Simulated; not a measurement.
# PH− (quartet): inputs that go wrong

5 inputs are run for PH− (quartet) as typed; the log has to tell whether the result can be used and what must change.

Computed with an electronic-structure code, Gaussian basis. Level: the settings change from run to run.

13 further runs of the same task are left out: 8 that didn't finish, 5 set aside as unsound or not needed. Runs told in other sessions of the task aren't counted.

## Step 1: The geometry

The geometry is a PBE0/def2-TZVPD stationary point (not a proven minimum).

2 atoms, charge -1, spin multiplicity 4.

Atoms are counted from 1 here; the program's logs count them from 0.

Bond lengths: P1–H2 1.559 Å.

Geometry (Å):

```
P     0.0000    0.0000    0.0000
H     0.0000    0.0000    1.5586
```

## Step 2: Try 1

in.yaml

```yaml
crystal:
  periodic: [false, false, false]
  atoms:
    - {symbol: P, position_ang: [0.000000, 0.000000, 0.000000]}
    - {symbol: H, position_ang: [0.000000, 0.000000, 1.558600]}
basis:
  gaussian: {orbitals: def2-SVPD}
total_charge: -1
magnetization: {spin_polarized: false, initial_magnetization: 3}
correlation: {method: sc_nevpt2, electrons: outside_noble_gas, active_space: {window: {electrons: 3, orbitals: 4}}}
output: {forces: true}
```

Run with:

```
$ dft run in.yaml --threads 1 --pin off --events-out ev --progress --plain --max-ram 2393MiB
```

Log:

```text
Functional definition: HF
  name "HF"
  cite "Fock, Z. Phys. 61, 126 (1930) doi:10.1007/BF01340294"
  parent pbe
  exchange = exact_x
  correlation = 0
296 factors; integrals over basis functions are off by at most 1.3e-3 eV
mean field evaluation 1: about -9279.3741 eV, gradient 1.4e1 eV
mean field evaluation 2: about -9279.5445 eV, gradient 1.4e1 eV
mean field evaluation 4: about -9280.8341 eV, gradient 7.0e-1 eV
mean field evaluation 8: about -9280.8542 eV, gradient 2.9e-1 eV
mean field evaluation 16: about -9280.8604 eV, gradient 1.2e-4 eV
a density is far from that of the atoms, so the factors are made again for it
304 factors; integrals over basis functions are off by at most 1.3e-3 eV
mean field evaluation 32: about -9280.8604 eV, gradient 2.2e-6 eV
mean field -9280.86039706 eV, -341.0653287990 hartree, gradient 2.3e-6 eV, S^2 3.750000; 1 other end points of the search recorded, 0 dependent functions left out
reference -9280.86039706 eV, -341.0653287990 hartree; 10, 7 occupied and 22, 25 virtual orbitals, 304 factors
state -9280.86039706 eV, -341.0653287990 hartree
state -9280.86039706 eV, -341.0653287990 hartree; corrected -9283.87924081 eV, -341.1762692604 hartree
WARN: 1 active orbitals are nearly empty or full. The corrections depend on them more than the energy does, and are more stable in an active space without them
the calculation of the forces begins
Error: an active orbital is full or empty, and SC-NEVPT2 has no forces then: leave it out of the active space
```

Run time: 0.42 s. Hardware: 1 thread of Arm Neoverse V1, shared host.

What is wrong: The run stopped with an error. It says: «an active orbital is full or empty, and SC-NEVPT2 has no forces then: leave it out of the active space». Cure: drop the forces, or choose an active space whose orbitals are all partly filled.

## Step 3: Try 2

in.yaml

```yaml
crystal:
  periodic: [false, false, false]
  atoms:
    - {symbol: P, position_ang: [0.000000, 0.000000, 0.000000]}
    - {symbol: H, position_ang: [0.000000, 0.000000, 1.558600]}
basis:
  gaussian: {orbitals: def2-SVPD}
total_charge: -1
magnetization: {spin_polarized: false, initial_magnetization: 3}
correlation: {method: sc_nevpt2, electrons: all, active_space: {window: {electrons: 5, orbitals: 4}}}
scf: {lower_state_search: off}
output: {forces: true}
```

The command is unchanged.

Log:

```text
Functional definition: HF
  name "HF"
  cite "Fock, Z. Phys. 61, 126 (1930) doi:10.1007/BF01340294"
  parent pbe
  exchange = exact_x
  correlation = 0
these checks for a lower state are left out or cut short: stability, starts, cluster_reference, orbital_swaps, neighbouring_geometries, increment
296 factors; integrals over basis functions are off by at most 1.3e-3 eV
mean field evaluation 1: about -9279.3741 eV, gradient 1.4e1 eV
mean field evaluation 2: about -9279.5445 eV, gradient 1.4e1 eV
mean field evaluation 4: about -9280.8341 eV, gradient 7.0e-1 eV
mean field evaluation 8: about -9280.8542 eV, gradient 2.9e-1 eV
mean field evaluation 16: about -9280.8604 eV, gradient 1.2e-4 eV
a density is far from that of the atoms, so the factors are made again for it
304 factors; integrals over basis functions are off by at most 1.3e-3 eV
mean field evaluation 32: about -9280.8541 eV, gradient 2.8e-1 eV
mean field -9280.86039706 eV, -341.0653287990 hartree, gradient 2.3e-6 eV, S^2 3.750000; 1 other end points of the search recorded, 0 dependent functions left out
reference -9280.86039706 eV, -341.0653287990 hartree; 10, 7 occupied and 22, 25 virtual orbitals, 304 factors
state -9280.86039706 eV, -341.0653287990 hartree
state -9280.86039706 eV, -341.0653287990 hartree; corrected -9283.99323435 eV, -341.1804584458 hartree
WARN: 1 active orbitals are nearly empty or full. The corrections depend on them more than the energy does, and are more stable in an active space without them
the calculation of the forces begins
Error: an active orbital is full or empty, and SC-NEVPT2 has no forces then: leave it out of the active space
```

It took 0.3 s on 1 thread of Arm Neoverse V1, shared host.

Diagnosis: The run stopped with an error. It says: «an active orbital is full or empty, and SC-NEVPT2 has no forces then: leave it out of the active space». Cure: drop the forces, or choose an active space whose orbitals are all partly filled.

## Step 4: Try 3

in.yaml

```yaml
crystal:
  periodic: [false, false, false]
  atoms:
    - {symbol: P, position_ang: [0.000000, 0.000000, 0.000000]}
    - {symbol: H, position_ang: [0.000000, 0.000000, 1.558600]}
basis:
  gaussian: {orbitals: "6-31++G**"}
total_charge: -1
magnetization: {spin_polarized: false, initial_magnetization: 3}
correlation: {method: fic_mrcisd_q, electrons: outside_noble_gas, active_space: {window: {electrons: 5, orbitals: 5}, places: [1, 2]}}
accuracy: high
scf: {omitted_lower_state_checks: [cluster_reference]}
```

Same command.

Log:

```text
Error: invalid value for `correlation.active_space`: name one of window, places and ras
```

Wall time 0.03 s (1 thread of Arm Neoverse V1, shared host).

**Diagnosis.** The run was refused. The active space is defined twice. Fix: keep one definition.

## Step 5: Try 4

in.yaml

```yaml
crystal:
  periodic: [false, false, false]
  atoms:
    - {symbol: P, position_ang: [0.000000, 0.000000, 0.000000]}
    - {symbol: H, position_ang: [0.000000, 0.000000, 1.558600]}
basis:
  gaussian: {orbitals: def2-SVPD}
total_charge: -1
magnetization: {spin_polarized: false, initial_magnetization: 3}
correlation: {method: sc_nevpt2, electrons: outside_noble_gas, active_space: {window: {electrons: 5, orbitals: 5}, places: [1, 2]}}
```

Same command.

Log:

```text
Error: invalid value for `correlation.active_space`: name one of window, places and ras
```

It took 0.03 s on 1 thread of Arm Neoverse V1, shared host.

Diagnosis: The run was refused. The active space is defined twice. Cure: keep one definition.

## Step 6: Try 5

in.yaml

```yaml
crystal:
  periodic: [false, false, false]
  atoms:
    - {symbol: P, position_ang: [0.000000, 0.000000, 0.000000]}
    - {symbol: H, position_ang: [0.000000, 0.000000, 1.558600]}
basis:
  gaussian: {orbitals: cc-pVDZ}
total_charge: -1
magnetization: {spin_polarized: false, initial_magnetization: 4}
correlation: {method: mp2, electrons: outside_noble_gas}
scf: {lower_state_search: off}
output: {forces: true}
```

Launched as before.

Log:

```text
Error: a molecule whose nuclei and cores have a total charge of 16 cannot have a net charge of -1 together with 4 unpaired electrons
```

It took 0.03 s on 1 thread of Arm Neoverse V1, shared host.

Diagnosis: The run was refused. The number of unpaired electrons doesn't fit the electron count. Fix: make charge and initial_magnetization agree.

## Step 7: Summary

```csv
try,level,ended,cause,time
1,"NEVPT2(3,4)/def2-SVPD",stopped by an error,"an active orbital is full or empty, and SC-NEVPT2 has no forces then: leave it out of the active space",0.42 s
2,"NEVPT2(5,4)/def2-SVPD",stopped by an error,"an active orbital is full or empty, and SC-NEVPT2 has no forces then: leave it out of the active space",0.3 s
3,"MRCISD+Q(5,5)/6-31++G**",refused,the active space is defined twice,0.03 s
4,"NEVPT2(5,5)/def2-SVPD",refused,the active space is defined twice,0.03 s
5,MP2 on ROHF/cc-pVDZ,refused,the number of unpaired electrons doesn't fit the electron count,0.03 s
```

2 stopped by an error, 3 refused.
